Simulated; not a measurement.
Chalcopyrite CdSnP2, treated with r²SCAN-D4 (PAW).

Run with plane-wave cutoff 560 eV, 8×8×8 k mesh, Fermi–Dirac smearing 0.01 eV, scalar-relativistic PAW data made under PBE.

The cell is scaled about its equilibrium volume (c/a stays at 1.954):

Shape and atoms are relaxed at each volume.

```json
[
 {"V (Å³/atom)": "24.233", "P (GPa)": "2.98", "direct gap at Γ (eV)": "1.035"},
 {"V (Å³/atom)": "24.738", "P (GPa)": "1.40", "direct gap at Γ (eV)": "0.934"},
 {"V (Å³/atom)": "25.243", "P (GPa)": "-0.02", "direct gap at Γ (eV)": "0.835"},
 {"V (Å³/atom)": "25.748", "P (GPa)": "-1.28", "direct gap at Γ (eV)": "0.738"},
 {"V (Å³/atom)": "26.253", "P (GPa)": "-2.42", "direct gap at Γ (eV)": "0.644"}
]
```

A straight line through the gaps at Γ against ln V gives a volume deformation potential dE_g(Γ)/d ln V of -4.9 eV: the gap at Γ widens under compression.

Measured, for comparison: band gap 1.17 eV (temperature not stated, no zero-point or thermal correction, direct or pseudo-direct at Γ; as tabulated in Ghosh et al. (2024), arXiv:2401.16805).

Note: the relaxation could not lower the start's symmetry, so the cell can be a saddle point above a distorted one; the bulk modulus comes from volumes at which shape and atoms were relaxed.

Spin–orbit coupling is not included.

The program is a code for electronic structure.
